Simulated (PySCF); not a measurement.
# M06-L/cc-pVTZ run of OF2 (SMILES FOF)

Aim: the vertical ionisation energy of OF2 at M06-L/cc-pVTZ, from 2 runs. Input form: a Python script.

The calculation is run with PySCF 2.14.0.

1 further run of the same task is left out (set aside as unsound or not needed).

**1. Starting point**

The species is OF2 (3 atoms), meant as a singlet with charge 0. SMILES: `FOF`. Geometry: relaxed at GFN2-xTB.

Bond lengths: F1–O2 1.366 Å, O2–F3 1.366 Å. Angles: F1–O2–F3 106.0°.

**2. A single-point energy at M06-L/cc-pVTZ**

The input, input.xyz:

```xyz
3

F      0.956190    -0.330530     0.490900
O      0.000730     0.544900     0.060070
F     -0.956920    -0.214370    -0.550970
```

The input, job.py:

```python
from pyscf import gto, dft

molecule = gto.M(
    atom='input.xyz',
    verbose=4,
    basis='cc-pvtz',
    spin=0,
    max_memory=1860,
)

mf = dft.RKS(molecule)
mf.xc = 'm06-l'
mf.grids.level = 5
mf.conv_tol = 1e-10
mf.kernel()
if not mf.converged:
    mf = mf.newton().run(mf.mo_coeff, mf.mo_occ)

etot = mf.e_tot
print(f'total energy: {etot:.8f} hartree')
```

Launch:

```sh
$ OMP_NUM_THREADS=1 python job.py
```

Standard output:

```text
PySCF version 2.14.0

[INPUT] num. atoms = 3
[INPUT] num. electrons = 26
[INPUT] charge = 0
[INPUT] spin (= nelec alpha-beta = 2S) = 0
[INPUT] symmetry False subgroup None
[INPUT] Mole.unit = angstrom
[INPUT] Symbol           X                Y                Z      unit          X                Y                Z       unit  Magmom
[INPUT]  1 F      0.956190000000  -0.330530000000   0.490900000000 AA    1.806937223048  -0.624611175952   0.927666554549 Bohr   0.0
[INPUT]  2 O      0.000730000000   0.544900000000   0.060070000000 AA    0.001379500071   1.029711765276   0.113515848303 Bohr   0.0
[INPUT]  3 F     -0.956920000000  -0.214370000000  -0.550970000000 AA   -1.808316723119  -0.405100589323  -1.041182402852 Bohr   0.0

nuclear repulsion = 75.4333872868266
number of shells = 27
number of NR pGTOs = 126
number of NR cGTOs = 90
basis = cc-pvtz
ecp = {}

******** <class 'pyscf.dft.rks.RKS'> ********
method = RKS
initial guess = minao
damping factor = 0
level_shift factor = 0
DIIS = <class 'pyscf.scf.diis.CDIIS'>
diis_start_cycle = 1
diis_space = 8
diis_damp = 0
SCF conv_tol = 1e-10
SCF conv_tol_grad = None
SCF max_cycles = 50
direct_scf = True
direct_scf_tol = 1e-13
XC library pyscf.dft.libxc version 7.0.0
    S. Lehtola, C. Steigemann, M. J.T. Oliveira, and M. A.L. Marques.,  SoftwareX 7, 1–5 (2018)
XC functionals = m06-l
    Y. Zhao and D. G. Truhlar.,  Theor. Chem. Acc. 120, 215 (2008)
radial grids:
    Treutler-Ahlrichs [JCP 102, 346 (1995); DOI:10.1063/1.469408] (M4) radial grids

becke partition: Becke, JCP 88, 2547 (1988); DOI:10.1063/1.454033
pruning grids: <function nwchem_prune>
grids dens level: 5
symmetrized grids: False
atomic radii adjust function: <function treutler_atomic_radii_adjust>
small_rho_cutoff = 0
Set gradient conv threshold to 1e-05
Initial guess from minao.
tot grids = 130736
init E= -275.032593733186
  HOMO = -0.290623208635843  LUMO = -0.0996937509586928  gap/eV = 5.19546
cycle= 1 E= -274.680511848411  delta_E= 0.352  |g|= 0.493  |ddm|= 1.53
  HOMO = -0.293623992435773  LUMO = -0.125467973438877  gap/eV = 4.57576
cycle= 2 E= -274.542948124897  delta_E= 0.138  |g|= 1.06  |ddm|= 0.538
  HOMO = -0.268617804259314  LUMO = -0.100613543479771  gap/eV = 4.57163
cycle= 3 E= -274.709586553158  delta_E= -0.167  |g|= 0.151  |ddm|= 0.451
  HOMO = -0.276562645016867  LUMO = -0.100815881151942  gap/eV = 4.78231
cycle= 4 E= -274.713299260264  delta_E= -0.00371  |g|= 0.021  |ddm|= 0.0804
  HOMO = -0.2776910038151  LUMO = -0.102413829644652  gap/eV = 4.76953
cycle= 5 E= -274.713361501974  delta_E= -6.22e-05  |g|= 0.00406  |ddm|= 0.00906
  HOMO = -0.276803656133678  LUMO = -0.101454178236118  gap/eV = 4.77150
cycle= 6 E= -274.713363694461  delta_E= -2.19e-06  |g|= 0.00129  |ddm|= 0.00263
  HOMO = -0.27688445776306  LUMO = -0.101549623734371  gap/eV = 4.77110
cycle= 7 E= -274.713363698311  delta_E= -3.85e-09  |g|= 0.00125  |ddm|= 0.00111
  HOMO = -0.276918555093001  LUMO = -0.101587500090124  gap/eV = 4.77100
cycle= 8 E= -274.713363955227  delta_E= -2.57e-07  |g|= 6.71e-05  |ddm|= 0.000605
  HOMO = -0.276915682418387  LUMO = -0.101584404686767  gap/eV = 4.77101
cycle= 9 E= -274.713363955846  delta_E= -6.19e-10  |g|= 6.42e-06  |ddm|= 3.11e-05
  HOMO = -0.276916457266047  LUMO = -0.101584966496368  gap/eV = 4.77101
cycle= 10 E= -274.713363955853  delta_E= -6.48e-12  |g|= 5.33e-07  |ddm|= 3.23e-06
  HOMO = -0.276916478454504  LUMO = -0.101585019527551  gap/eV = 4.77101
Extra cycle  E= -274.713363955853  delta_E= -7.96e-13  |g|= 2.66e-07  |ddm|= 3.44e-07
converged SCF energy = -274.713363955853
total energy: -274.71336396 hartree
```

It took 16 s on 1 thread of Arm Neoverse V2, shared host; peak memory 0.46 GiB.

**3. The doublet cation**

The input, run.py:

```python
from pyscf import gto, dft

mol = gto.Mole()
mol.atom = 'F 0.956190 -0.330530 0.490900; O 0.000730 0.544900 0.060070; F -0.956920 -0.214370 -0.550970'
mol.spin = 1
mol.basis = 'cc-pvtz'
mol.charge = 1
mol.max_memory = 1860
mol.verbose = 3
mol.build()

ks = dft.UKS(mol, xc='m06-l')
ks.conv_tol = 1e-10
ks.grids.level = 5
ks.kernel()
if not ks.converged:
    ks = ks.newton().run(ks.mo_coeff, ks.mo_occ)

e_final = ks.e_tot
print('E = %.10f Eh' % e_final)
```

Launch:

```sh
$ OMP_NUM_THREADS=1 python run.py
```

Standard output:

```text
WARN: HOMO -0.290623208635841 >= LUMO -0.290623208635839

converged SCF energy = -274.252170431917  <S^2> = 0.75432538  2S+1 = 2.0043207
E = -274.2521704319 Eh
```

Run time: 37 s. Hardware: 1 thread of Arm Neoverse V2, shared host; peak memory 0.49 GiB.

**4. Outcome**

Level: M06-L/cc-pVTZ.

| quantity | value |
| --- | --- |
| singlet OF2: total energy | -274.71336 Eh |
| singlet OF2: dipole moment | 0.20 D |
| singlet OF2: HOMO energy | -7.54 eV |
| singlet OF2: LUMO energy | -2.76 eV |
| singlet OF2: HOMO–LUMO gap | 4.77 eV |
| doublet cation: total energy | -274.25217 Eh |
| doublet cation: HOMO energy (highest over α and β) | -19.65 eV |
| doublet cation: LUMO energy (lowest over α and β) | -17.48 eV |
| doublet cation: ⟨S²⟩ | 0.754 |
| vertical ionisation energy (to the doublet cation) | 12.550 eV |

**Reading.** The vertical ionisation energy comes to 12.55 eV (1211 kJ/mol). The negative HOMO energy of the first species, 7.54 eV, lies 5.01 eV below that difference.
